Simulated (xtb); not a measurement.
xtb input (GFN2-xTB):

```bash
xtb mol.xyz --gfn 2 --sp --chrg 0 --uhf 1
```
mol.xyz:
```
9

C      0.05579033     1.15754012     0.28323632
C      0.06380645    -1.16293543     0.25834942
C      0.76494387     0.00613078    -0.32524909
C     -0.67692040     0.00170417    -0.37693512
H      0.02306974     1.28115780     1.36609250
H      0.06246247     2.08444980    -0.27861575
H      0.03202083    -1.30997191     1.33830284
H      0.07684004    -2.07751359    -0.32325246
H     -1.44011468     0.00724010    -1.13893632
```

Output:

```
-----------------------------------------------------------
     |                   =====================                   |
     |                           x T B                           |
     |                   =====================                   |
     |                         S. Grimme                         |
     |          Mulliken Center for Theoretical Chemistry        |
     |                    University of Bonn                     |
      -----------------------------------------------------------

   xtb is free software: you can redistribute it and/or modify it under
   the terms of the GNU Lesser General Public License as published by
   the Free Software Foundation, either version 3 of the License, or
   (at your option) any later version.

   xtb is distributed in the hope that it will be useful,
   but WITHOUT ANY WARRANTY; without even the implied warranty of
   MERCHANTABILITY or FITNESS FOR A PARTICULAR PURPOSE.  See the
   GNU Lesser General Public License for more details.

   Cite this work as:
   * C. Bannwarth, E. Caldeweyher, S. Ehlert, A. Hansen, P. Pracht,
     J. Seibert, S. Spicher, S. Grimme, WIREs Comput. Mol. Sci., 2020, 11,
     e01493. DOI: 10.1002/wcms.1493

   for GFN2-xTB:
   * C. Bannwarth, S. Ehlert and S. Grimme., J. Chem. Theory Comput., 2019,
     15, 1652-1671. DOI: 10.1021/acs.jctc.8b01176
   for GFN1-xTB:
   * S. Grimme, C. Bannwarth, P. Shushkov, J. Chem. Theory Comput., 2017,
     13, 1989-2009. DOI: 10.1021/acs.jctc.7b00118
   for GFN0-xTB:
   * P. Pracht, E. Caldeweyher, S. Ehlert, S. Grimme, ChemRxiv, 2019, preprint.
     DOI: 10.26434/chemrxiv.8326202.v1
   for GFN-FF:
   * S. Spicher and S. Grimme, Angew. Chem. Int. Ed., 2020, 59, 15665-15673.
     DOI: 10.1002/anie.202004239

   for ALPB and GBSA implicit solvation:
   * S. Ehlert, M. Stahn, S. Spicher, S. Grimme, J. Chem. Theory Comput.,
     2021, 17, 4250-4261. DOI: 10.1021/acs.jctc.1c00471

   for ddCOSMO and CPCM-X implicit solvation:
   * M. Stahn, S. Ehlert, S. Grimme, J. Phys. Chem. A,
     2023, XX, XXXX-XXXX. DOI: 10.1021/acs.jpca.3c04382

   for DFT-D4:
   * E. Caldeweyher, C. Bannwarth and S. Grimme, J. Chem. Phys., 2017,
     147, 034112. DOI: 10.1063/1.4993215
   * E. Caldeweyher, S. Ehlert, A. Hansen, H. Neugebauer, S. Spicher,
     C. Bannwarth and S. Grimme, J. Chem. Phys., 2019, 150, 154122.
     DOI: 10.1063/1.5090222
   * E. Caldeweyher, J.-M. Mewes, S. Ehlert and S. Grimme, Phys. Chem. Chem. Phys.
     2020, 22, 8499-8512. DOI: 10.1039/D0CP00502A

   for sTDA-xTB:
   * S. Grimme and C. Bannwarth, J. Chem. Phys., 2016, 145, 054103.
     DOI: 10.1063/1.4959605

   in the mass-spec context:
   * V. Asgeirsson, C. Bauer and S. Grimme, Chem. Sci., 2017, 8, 4879.
[...]
 molecular gradient             ...        0 min,  0.002 sec ( 29.738%)
 printout                       ...        0 min,  0.000 sec (  3.952%)

         :::::::::::::::::::::::::::::::::::::::::::::::::::::
         ::                     SUMMARY                     ::
         :::::::::::::::::::::::::::::::::::::::::::::::::::::
         :: total energy             -10.922285820098 Eh    ::
         :: gradient norm              0.026104250314 Eh/a0 ::
         :: HOMO-LUMO gap              5.889669543772 eV    ::
         ::.................................................::
         :: SCC energy               -11.098549287917 Eh    ::
         :: -> isotropic ES            0.000688358617 Eh    ::
         :: -> anisotropic ES          0.001816402320 Eh    ::
         :: -> anisotropic XC          0.006911635437 Eh    ::
         :: -> dispersion             -0.003672301216 Eh    ::
         :: repulsion energy           0.176263467820 Eh    ::
         :: add. restraining           0.000000000000 Eh    ::
         :: total charge               0.000000000000 e     ::
         :::::::::::::::::::::::::::::::::::::::::::::::::::::

           -------------------------------------------------
          |                Property Printout                |
           -------------------------------------------------

    * Orbital Energies and Occupations

         #    Occupation            Energy/Eh            Energy/eV
      -------------------------------------------------------------
         1        2.0000           -0.6640758             -18.0704
         2        2.0000           -0.6005397             -16.3415
         3        2.0000           -0.5647320             -15.3671
         4        2.0000           -0.5474832             -14.8978
         5        2.0000           -0.5182081             -14.1012
         6        2.0000           -0.4975530             -13.5391
         7        2.0000           -0.4641511             -12.6302
         8        2.0000           -0.4562655             -12.4156
         9        2.0000           -0.4380367             -11.9196
        10        2.0000           -0.3830305             -10.4228
        11        1.0000           -0.3381321              -9.2010 (HOMO)
        12                         -0.1216907              -3.3114 (LUMO)
        13                          0.0262987               0.7156
        14                          0.0735058               2.0002
Note: The following floating-point exceptions are signalling: IEEE_UNDERFLOW_FLAG IEEE_DENORMAL
normal termination of xtb
        15                          0.1278042               3.4777
        16                          0.1405104               3.8235
        17                          0.2186022               5.9485
        18                          0.2285700               6.2197
        19                          0.3187600               8.6739
        20                          0.3296730               8.9709
        21                          0.4361353              11.8678
      -------------------------------------------------------------
                  HL-Gap            0.2164414 Eh            5.8897 eV
             Fermi-level           -0.2952464 Eh           -8.0341 eV

     #   Z          covCN         q      C6AA      α(0)
     1   6 C        3.847    -0.037    21.200     6.549
     2   6 C        3.847    -0.037    21.200     6.549
     3   6 C        2.935    -0.077    29.927     8.972
     4   6 C        3.856    -0.018    20.853     6.495
     5   1 H        0.924     0.028     2.615     2.529
     6   1 H        0.925     0.038     2.473     2.459
     7   1 H        0.924     0.028     2.615     2.529
     8   1 H        0.925     0.038     2.473     2.459
     9   1 H        0.926     0.036     2.497     2.471

 Mol. C6AA /au·bohr⁶  :        737.787028
 Mol. C8AA /au·bohr⁸  :      17154.873362
 Mol. α(0) /au        :         41.012361

Wiberg/Mayer (AO) data.
largest (>0.10) Wiberg bond orders for each atom

 ---------------------------------------------------------------------------
     #   Z sym  total        # sym  WBO       # sym  WBO       # sym  WBO
 ---------------------------------------------------------------------------
     1   6 C    3.953 --     3 C    1.036     6 H    0.979     5 H    0.970
                             4 C    0.916
     2   6 C    3.953 --     3 C    1.036     8 H    0.979     7 H    0.970
                             4 C    0.916
     3   6 C    3.183 --     4 C    1.069     2 C    1.036     1 C    1.036
     4   6 C    3.893 --     3 C    1.069     9 H    0.964     1 C    0.916
                             2 C    0.916
     5   1 H    0.999 --     1 C    0.970
     6   1 H    0.999 --     1 C    0.979
     7   1 H    0.999 --     2 C    0.970
     8   1 H    0.999 --     2 C    0.979
     9   1 H    0.999 --     4 C    0.964
 ---------------------------------------------------------------------------

Topologies differ in total number of bonds
Writing topology from bond orders to xtbtopo.mol

molecular dipole:
                 x           y           z       tot (Debye)
 q only:       -0.183      -0.001       0.044
   full:       -0.435      -0.002       0.043       1.110
molecular quadrupole (traceless):
                xx          xy          yy          xz          yz          zz
 q only:       -0.751      -0.010       0.870       0.395       0.012      -0.119
  q+dip:       -2.203      -0.023       1.014       1.111       0.002       1.189
   full:       -2.093      -0.021       1.179       0.914       0.006       0.914

           -------------------------------------------------
          | TOTAL ENERGY              -10.922285820098 Eh   |
          | GRADIENT NORM               0.026104250314 Eh/α |
          | HOMO-LUMO GAP               5.889669543772 eV   |
           -------------------------------------------------

------------------------------------------------------------------------
------------------------------------------------------------------------
 total:
 SCF:
```
